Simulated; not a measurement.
According to DFT-LDA with PAW potentials, Cs in the bcc (W type) structure (Im-3m) relaxes to a = 5.759 Å.

Electronic character: metallic (no gap).

The relaxed-ion elastic constants in GPa are C11 = 2.8, C12 = 2.3, C44 = 1.9. The elastic constants imply a Debye temperature near 45.6 K. The phonon dispersion is stable (no imaginary branch).

Measured, for comparison: a (Å) 6.039 [static lattice; 0 K; as given in Gábor I. Csonka, John P. Perdew, Adrienn Ruzsinszky et al., Physical Review B (2009), arXiv:0903.4037] against 5.759; C11 (GPa) 2.6 [temperature not stated; as given in arXiv:1601.06701] against 2.8; C12 (GPa) 2.2 [temperature not stated; as given in arXiv:1601.06701] against 2.3. The calculation is for a static lattice.

The LDA relaxation kept the symmetry of its start. The volume lies 13 % below the measured one (static lattice; 0 K; as given in Gábor I. Csonka, John P. Perdew, Adrienn Ruzsinszky et al., Physical Review B (2009), arXiv:0903.4037). As this level gives no gap, shear constants depend on the k-mesh and smearing (Fermi–Dirac, 0.1 eV here). As this level gives no gap, phonon frequencies hold no LO–TO term and depend on the k-mesh and smearing (Fermi–Dirac, 0.1 eV here). Scalar-relativistic: spin–orbit coupling is off unless named, which matters more the heavier the elements.

Potentials: the earlier of the program's two PAW sets. The files were generated under PBE; for other functionals the program regenerates the frozen cores, and for LDA and PBEsol the local potential too.
